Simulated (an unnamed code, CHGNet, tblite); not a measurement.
**Wurtzite InN, lattice constant a**

Reference value: 3.537 Å (measured, room temperature, not corrected to a static lattice, our sources range from 3.533 to 3.545; as tabulated in Lucero et al. (2012), arXiv:1111.4515).

```json
[
 {"level (code)": "GFN2-xTB (tblite)", "value (Å)": "3.417", "difference (%)": "-3.39"},
 {"level (code)": "CHGNet 0.3.0", "value (Å)": "3.581", "difference (%)": "+1.24"},
 {"level (code)": "LDA (unnamed code)", "value (Å)": "3.503", "difference (%)": "-0.96"},
 {"level (code)": "PBE (unnamed code)", "value (Å)": "3.580", "difference (%)": "+1.22"},
 {"level (code)": "PBE+SOC (unnamed code)", "value (Å)": "3.579", "difference (%)": "+1.19"},
 {"level (code)": "PBE-D3(BJ) (unnamed code)", "value (Å)": "3.555", "difference (%)": "+0.51"},
 {"level (code)": "r²SCAN (unnamed code)", "value (Å)": "3.547", "difference (%)": "+0.28"},
 {"level (code)": "HSE06 (unnamed code)", "value (Å)": "3.538", "difference (%)": "+0.03"},
 {"level (code)": "Hartree–Fock (unnamed code)", "value (Å)": "3.545", "difference (%)": "+0.23"}
]
```

The reference is not for a static lattice or low temperature, so close values are not ranked against it. Off by more than 1.25 %, or 1.75 % on the side where a correction would as a rule narrow the miss (bounds picked here): GFN2-xTB (-3.39 %).

The reference isn't brought to a static lattice, while the calculations are for one, so the differences are not the levels' errors alone.  GFN2-xTB: the method was fitted mainly to molecules. GFN2-xTB: the run uses a supercell at the zone centre in place of a k mesh. Cutoffs and k meshes differ between the levels. The unnamed code's density-functional and Hartree–Fock values are scalar-relativistic unless marked +SOC, with PAW data made under PBE.

Machine-learned potentials (CHGNet 0.3.0) are trained on DFT data: a solid inside that data is no test of them.

Differences are worked out from the printed values.

The unnamed code is a first-principles code.
